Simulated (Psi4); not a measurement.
**CH6Si (methylsilane): B3LYP/6-31G(d) (Cartesian functions)**

What is the energy change on altering one bond length of CH6Si (methylsilane) at B3LYP/6-31G* (Cartesian functions)? 

The calculation is run with Psi4 1.11.

2 further runs of the same task are left out: 2 that didn't finish.

**What was measured.**

NIST CCCBDB quotes, for the gas: dipole moment 0.74 D.

How close the calculation comes is told below.

## Step 1: Starting point

CH6Si has 8 atoms, charge 0, and is taken as a singlet. As SMILES, `C[SiH3]`. The shape is that of a PBE0-D4/def2-TZVP optimisation.

Bond lengths: C1–Si2 1.871 Å, C1–H3 1.092 Å, C1–H4 1.092 Å, C1–H5 1.092 Å, Si2–H6 1.488 Å, Si2–H7 1.488 Å, Si2–H8 1.488 Å. Some angles: C1–Si2–H6 110.7°, C1–Si2–H7 110.7°, C1–Si2–H8 110.7°, Si2–C1–H3 110.8°, Si2–C1–H4 110.8°, Si2–C1–H5 110.8°, H6–Si2–H7 108.2°, H6–Si2–H8 108.2°, H7–Si2–H8 108.2°, H3–C1–H4 108.1°.

## Step 2: The energy at B3LYP/6-31G(d) (Cartesian functions)

Input file input.in:

```
memory 2200 mb

molecule {
  C     -0.181500     0.239740    -0.940300
  Si     0.162420    -0.214550     0.841500
  H     -1.240470     0.112510    -1.175580
  H      0.395470    -0.391420    -1.619800
  H      0.086600     1.280720    -1.133860
  H     -0.624960     0.646220     1.765390
  H      1.605560    -0.040010     1.159870
  H     -0.203110    -1.633210     1.102780
  symmetry c1
  no_reorient
  no_com
}

set {
  puream               false
  e_convergence        1e-09
  d_convergence        1e-08
  scf_type             pk
  dft_radial_points    99
  dft_spherical_points 590
}

result, w = energy("b3lyp/6-31G*", return_wfn=True)
oeprop(w, "DIPOLE", "WIBERG_LOWDIN_INDICES", "MULLIKEN_CHARGES")
print_variables()
```

Launch:

```console
psi4 -i input.in -o input.out -n 1
```

input.out:

```text
[...]
  Running in c1 symmetry.
[...]
  Nuclear repulsion =   62.848655984179004
[...]
  Multiplicity = 1
[...]
  Nalpha       = 13
  Nbeta        = 13
[...]
    Number of basis functions: 46
[...]
   @RKS iter   1:  -331.01238940520244   -3.30263e-01   1.32535e-02 ADIIS/DIIS
[...]
   @RKS iter   9:  -331.21072659682829   -4.03588e-12   3.77461e-09 DIIS
[...]
    Orbital Energies [Eh]
    ---------------------
    Doubly Occupied:
       1A    -66.118826     2A    -10.172683     3A     -5.271558
       4A     -3.629932     5A     -3.629932     6A     -3.629318
       7A     -0.701857     8A     -0.518373     9A     -0.412346
      10A     -0.412345    11A     -0.333540    12A     -0.333540
      13A     -0.324983
[...]
  @RKS Final Energy:  -331.21072659682829
   => Energetics <=
    Nuclear Repulsion Energy =             62.8486559841790040
    One-Electron Energy =                -580.6665054295509663
    Two-Electron Energy =                 209.6714996824461821
    DFT Exchange-Correlation Energy =     -23.0643768339025570
    Empirical Dispersion Energy =           0.0000000000000000
    VV10 Nonlocal Energy =                  0.0000000000000000
    Total Energy =                       -331.2107265968282945
[...]
 Multipole Moments:
 ------------------------------------------------------------------------------------
     Multipole            Electronic (a.u.)      Nuclear  (a.u.)        Total (a.u.)
 ------------------------------------------------------------------------------------
 L = 1.  Multiply by 2.5417464519 to convert [e a0] to [Debye]
 Dipole X            :         -2.3354127            2.2751736           -0.0602392
 Dipole Y            :          3.0850830           -3.0055149            0.0795681
 Dipole Z            :        -12.1001792           11.7881116           -0.3120676
 Magnitude           :                                                    0.3276371
[...]
  Mulliken Charges: (a.u.)
   Center  Symbol    Alpha    Beta     Spin     Total
       1     C     3.33107  3.33107  0.00000 -0.66215
       2    SI     6.81666  6.81666  0.00000  0.36669
       3     H     0.41358  0.41358  0.00000  0.17284
       4     H     0.41358  0.41358  0.00000  0.17284
       5     H     0.41358  0.41358  0.00000  0.17283
       6     H     0.53717  0.53717  0.00000 -0.07435
       7     H     0.53717  0.53717  0.00000 -0.07435
       8     H     0.53717  0.53717  0.00000 -0.07435
   Total alpha = 13.00000, Total beta = 13.00000, Total charge =  0.00000
[...]
```

It took 11 s on 1 thread of Intel Xeon Platinum 8259CL at 2.50GHz (Skylake/Cascade Lake), shared host; peak memory 0.81 GiB.

## Step 3: The distorted shape, same level

Input file input.json:

```json
{
 "schema_name": "qcschema_input",
 "schema_version": 1,
 "molecule": {
  "schema_name": "qcschema_molecule",
  "schema_version": 2,
  "symbols": ["C", "Si", "H", "H", "H", "H", "H", "H"],
  "geometry": [-0.86290375, 1.13981288, -4.47053265, 0.30692932, -0.40544074, 1.59020453, -2.86406702, 0.89938302, -4.91514741, 0.22741153, -0.05290666, -5.75460155, -0.35626818, 3.10697998, -4.83630804, -1.18100324, 1.22117882, 3.3361036, 3.03406868, -0.07560794, 2.19183664, -0.38382227, -3.0863196, 2.08395218],
  "molecular_charge": 0,
  "molecular_multiplicity": 1,
  "fix_symmetry": "c1"
 },
 "driver": "energy",
 "model": {
  "method": "b3lyp",
  "basis": "6-31G*"
 },
 "keywords": {
  "puream": false,
  "e_convergence": 1e-09,
  "d_convergence": 1e-08,
  "scf_type": "pk",
  "dft_radial_points": 99,
  "dft_spherical_points": 590
 }
}
```

Launch:

```console
psi4 --qcschema input.json -n 1 --memory 2200MB
```

stdout:

```text
[...]
  Running in c1 symmetry.
[...]
  Nuclear repulsion =   47.463556483744910
[...]
  Multiplicity = 1
[...]
  Nalpha       = 13
  Nbeta        = 13
[...]
    Number of basis functions: 46
[...]
   @RKS iter   1:  -330.72407479055829   -4.47023e-01   1.56169e-02 ADIIS/DIIS
[...]
   @RKS iter  11:  -331.06981673866835   -2.77964e-11   2.80779e-09 DIIS
[...]
    Orbital Energies [Eh]
    ---------------------
    Doubly Occupied:
       1A    -66.157420     2A    -10.208040     3A     -5.306208
       4A     -3.666195     5A     -3.663538     6A     -3.663538
       7A     -0.671288     8A     -0.536316     9A     -0.394115
      10A     -0.394113    11A     -0.357895    12A     -0.357894
      13A     -0.224267
[...]
  @RKS Final Energy:  -331.06981673866835
   => Energetics <=
    Nuclear Repulsion Energy =             47.4635564837449095
    One-Electron Energy =                -549.4895478731191361
    Two-Electron Energy =                 193.8732180702301378
    DFT Exchange-Correlation Energy =     -22.9170434195243224
    Empirical Dispersion Energy =           0.0000000000000000
    VV10 Nonlocal Energy =                  0.0000000000000000
    Total Energy =                       -331.0698167386684077
[...]
 Multipole Moments:
 ------------------------------------------------------------------------------------
     Multipole            Electronic (a.u.)      Nuclear  (a.u.)        Total (a.u.)
 ------------------------------------------------------------------------------------
 L = 1.  Multiply by 2.5417464519 to convert [e a0] to [Debye]
 Dipole X            :          0.5244769           -0.5378603           -0.0133834
 Dipole Y            :         -0.6928425            0.7105228            0.0176803
 Dipole Z            :          2.7174361           -2.7867843           -0.0693481
 Magnitude           :                                                    0.0728071
[...]
```

The result, in JSON:

```text
{
 "driver": "energy",
 "model": {
  "method": "b3lyp",
  "basis": "6-31G*"
 },
 "success": true,
 "return_result": -331.06981673866835,
 "properties": {
  "calcinfo_nbasis": 46,
  "calcinfo_nmo": 46,
  "calcinfo_nalpha": 13,
  "calcinfo_nbeta": 13,
  "calcinfo_natom": 8,
  "nuclear_repulsion_energy": 47.46355648374491,
  "return_energy": -331.06981673866835,
  "scf_one_electron_energy": -549.4895478731191,
  "scf_two_electron_energy": 193.87321807023014,
  "scf_xc_energy": -22.917043419524322,
  "scf_dipole_moment": [-0.01338339682932077, 0.017680278038335828, -0.06934814849398308],
  "scf_total_energy": -331.06981673866835,
  "scf_iterations": 11
 }
}
```

Wall time 12 s (1 thread of Intel Xeon Platinum 8259CL at 2.50GHz (Skylake/Cascade Lake), shared host); peak memory 0.73 GiB.

## Step 4: Results

At B3LYP/6-31G* (Cartesian functions):

| quantity | value |
| --- | --- |
| first shape: total energy | -331.21073 Eh |
| first shape: dipole moment | 0.83 D |
| first shape: HOMO energy | -8.84 eV |
| first shape: LUMO energy | 1.12 eV |
| first shape: HOMO–LUMO gap | 9.97 eV |
| distorted shape: total energy | -331.06982 Eh |
| distorted shape: dipole moment | 0.19 D |
| distorted shape: HOMO energy | -6.10 eV |
| distorted shape: LUMO energy | -2.95 eV |
| distorted shape: HOMO–LUMO gap | 3.15 eV |
| energy change with the C1–Si2 bond stretched from 1.871 to 3.367 Å | 3.834 eV |

What this shows: One bond (distorted shape) is far stretched, which a spin-restricted single reference describes badly; a broken-symmetry solution may lie lower. With the C1–Si2 bond stretched from 1.871 to 3.367 Å the energy rises by 3.83 eV (370 kJ/mol). The first shape isn't relaxed at this level, so the change isn't measured from a minimum. A restricted reference can't describe the breaking bond well at this length. Experiment gives 0.74 D for the dipole moment (NIST CCCBDB), so the computed value is 0.09 D (13 %) too high.
